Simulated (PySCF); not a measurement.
For cubic BN, PBE in PySCF (GTH pseudopotentials, Gaussian basis; lattice parameter and bulk modulus corrected to all-electron results) gives:

```
Property                        Result
-----------------------------  -------
lattice parameter a            3.627 Å
bulk modulus                   374 GPa
band gap at the measured cell  4.45 eV
```

### Question
What does PBE0 (PySCF, GTH-PBE pseudopotentials, Gaussian basis, no all-electron correction) give for the same quantities?

### Answer

- lattice constant a: 3.601 Å (falls by 0.7 %)
- bulk modulus: 401 GPa (increases by 7.2 %)
- band gap at the measured cell: 6.63 eV (rises by 2.18 eV)

For comparison: lattice constant a 3.593 Å (measured, corrected for zero-point motion; as tabulated in Goldzak et al. (2022), arXiv:2208.04865); bulk modulus 410 GPa (measured, 0 K value with the zero-point phonon effect removed, our sources range from 388 to 410; as tabulated in Mejia-Rodriguez and Trickey (2018), arXiv:1807.09216); band gap 6.2 eV (measured, 300 K, no zero-point or thermal correction; as tabulated in arXiv:1206.3780).

Changes are worked out from the printed values. Those in lattice constant and bulk modulus also contain the all-electron correction, which only the PBE values have.

Unless a cell is named, each level is at its own relaxed cell (PBE 5.96, PBE0 5.84 Å³/atom).

Density-functional gaps are differences of (generalised) Kohn–Sham levels.
